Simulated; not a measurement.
Task: YN (rock salt, Fm-3m) is relaxed with DFT-PBE with PAW potentials. What lattice parameters of the conventional cell result?

Result: a = 4.906 Å.

Task: Is it a metal or does it have a gap at this level?

Result: A gap of 0.21 eV, indirect.

Measured, for comparison: a (Å) 4.877 [temperature not stated; as given in G. Soto, M.G. Moreno-Armenta, A. Reyes-Serrato, Computational Materials Science (2007), arXiv:cond-mat/0703568] against 4.906. The calculation is for a static lattice.

The PBE relaxation kept the symmetry of its start. The run is not spin-polarised. Scalar-relativistic: spin–orbit coupling is off unless named, which matters more the heavier the elements.

Potentials: the later of the program's two PAW sets.
